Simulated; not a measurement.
According to plane-wave PAW PBE, CoPt in the L1₀ or tetragonal B2 structure (P4/mmm) relaxes to a = 2.693 Å, c = 3.727 Å. Co has 12 nearest neighbours from 2.66 Å (cuboctahedral); Pt has 12 nearest neighbours from 2.66 Å (cuboctahedral). Its formation energy from the elements is -0.088 eV/atom, with no fitted shifts.

Electronic character: metallic (no gap). The magnetic state found is ferromagnetic. The net moment is 1.13 μB per atom.

The bulk modulus is 217 GPa.

Measured, for comparison: c (Å) 3.707 [temperature not stated; as given in S Karoui, H Amara, B Legrand et al., Journal of Physics Condensed Matter (2013), arXiv:1204.5845] against 3.727. The calculation is for a static lattice.

The cell was relaxed with PBE under the symmetry of its start. Magnetic state: ferromagnetic, chosen from 5 collinear starts compared on coarse meshes (ties went to the first, and starts can fall back to one state), not a proven ground state. Textbook magnetic order: ferromagnetic. Axis ratios of metals converge slowly with the k-mesh, so a and c are less sure than the volume. The references are the lowest solids computed at this level, not always the standard phases. Scalar-relativistic: spin–orbit coupling is off unless named, which matters more the heavier the elements.

Potentials: the earlier of the program's two PAW sets.
